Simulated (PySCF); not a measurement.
# HF/cc-pVDZ run of S2O (Disulfur monoxide)

What is the vertical ionisation energy of S2O (Disulfur monoxide) at HF/cc-pVDZ? The job is set up through a Python script.

The results are computed with PySCF 2.14.0.

**Experimental background.**

From NIST CCCBDB, for the gas: dipole moment 1.47 D.

The runs below are set against these values where they give the same quantity.

## (1) The structure to begin with

The species is S2O (3 atoms), meant as a singlet with charge 0. As SMILES, `O=S=S`. The coordinates come from a PBE0-D4/def2-TZVP relaxation.

Bond lengths: O1–S2 1.453 Å, S2–S3 1.880 Å. Angles: O1–S2–S3 117.8°.

## (2) The energy at HF/cc-pVDZ

Contents of run.py:

```python
from pyscf import gto, scf

system = gto.M(
    atom='''
O      0.451630     1.204020     0.493170
S      0.529120    -0.205510     0.148940
S     -0.980740    -0.998510    -0.642110
''',
    verbose=3,
    max_memory=1860,
    charge=0,
    basis='cc-pvdz',
)

myscf = scf.RHF(system)
myscf.conv_tol = 1e-10
myscf.kernel()
if not myscf.converged:
    myscf = myscf.newton().run(myscf.mo_coeff, myscf.mo_occ)

energy = myscf.e_tot
print('E(%s) = %.9f' % ('HF', energy))
```

Started as:

```sh
$ OMP_NUM_THREADS=1 python run.py
```

Output:

```text
converged SCF energy = -869.847161796742
E(HF) = -869.847161797
```

It took 0.92 s on 1 thread of Arm Neoverse V1, shared host; peak memory 0.1 GiB.

## (3) The doublet cation, same level

Contents of run.py:

```python
from pyscf import gto, scf

mol = gto.M(
    atom='''
O        0.451630       1.204020       0.493170
S        0.529120      -0.205510       0.148940
S       -0.980740      -0.998510      -0.642110
''',
    max_memory=1860,
    charge=1,
    verbose=3,
    basis='cc-pvdz',
    spin=1,
)

mf = scf.UHF(mol)
mf.conv_tol = 1e-10
mf.kernel()
if not mf.converged:
    mf = mf.newton().run(mf.mo_coeff, mf.mo_occ)

e_tot = mf.e_tot
print('E(%s) = %.9f' % ('HF', e_tot))
```

Started as:

```sh
$ OMP_NUM_THREADS=1 python run.py
```

Output:

```text
converged SCF energy = -869.497868002751  <S^2> = 0.77435226  2S+1 = 2.0242058
E(HF) = -869.497868003
```

Run time: 1.1 s. Hardware: 1 thread of Arm Neoverse V1, shared host; peak memory 0.11 GiB.

## (4) Results

At HF/cc-pVDZ:

| quantity | value |
| --- | --- |
| singlet S2O: total energy | -869.84716 Eh |
| singlet S2O: dipole moment | 1.95 D |
| singlet S2O: HOMO energy | -10.87 eV |
| singlet S2O: LUMO energy | -0.56 eV |
| singlet S2O: HOMO–LUMO gap | 10.32 eV |
| doublet cation: total energy | -869.49787 Eh |
| doublet cation: HOMO energy (highest over α and β) | -18.56 eV |
| doublet cation: LUMO energy (lowest over α and β) | -8.24 eV |
| doublet cation: ⟨S²⟩ | 0.774 |
| vertical ionisation energy (to the doublet cation) | 9.505 eV |

Removing an electron at fixed nuclei costs 9.50 eV (219 kcal/mol). −ε(HOMO) before ionisation, 10.87 eV, is 1.37 eV above this ionisation energy. At HF/cc-pVDZ: The measured dipole moment is 1.47 D (NIST CCCBDB); the computed value is 0.48 D (33 %) too high.
